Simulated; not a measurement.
Results of RPBE (PAW) for rock-salt LiI.

Run with plane-wave cutoff 520 eV, 10×10×10 k mesh, Fermi–Dirac smearing 0.01 eV, scalar-relativistic PAW data made under PBE.

The direct gap at Γ against volume; x = 100 ln(V/28.996 Å³). One gap is withheld.

```json
[
 {"V (Å³/atom)": "27.257", "x": "-6.18", "gap (eV)": "4.436"},
 {"V (Å³/atom)": "27.837", "x": "-4.08", "gap (eV)": "4.357"},
 {"V (Å³/atom)": "28.416", "x": "-2.02", "gap (eV)": "4.283"},
 {"V (Å³/atom)": "28.996", "x": "0.00", "gap (eV)": "4.213"},
 {"V (Å³/atom)": "29.576", "x": "1.98", "gap (eV)": "4.147"},
 {"V (Å³/atom)": "30.156", "x": "3.92", "gap (eV)": "4.084"},
 {"V (Å³/atom)": "30.736", "x": "5.83", "gap (eV)": "?"}
]
```

Problem. Fit a straight line to the rows shown, give the volume deformation potential and predict the withheld gap.

Solution. Means of the 6 rows: x̄ = -1.063, ȳ = 4.2533 eV. Σ(x − x̄)(y − ȳ) = -2.4861 and Σ(x − x̄)² = 71.422, so the slope is -0.0348 eV per unit of x, and dE_g/d ln V = -3.5 eV. At x = 5.83: 4.2533 + (-0.0348) × (5.83 − (-1.063)) = 4.013 eV. The run gives 4.025 eV, 0.012 eV above the line, as the curve bends the same way over all rows.

Measured, for comparison: band gap 6.4 eV (temperature not stated, not corrected to a static lattice, our sources range from 6.10 to 6.40; as tabulated in Aguado et al. (1998), arXiv:cond-mat/9809176).

Spin–orbit coupling is not included; with these elements it can move the gap by several tenths of an eV or more.
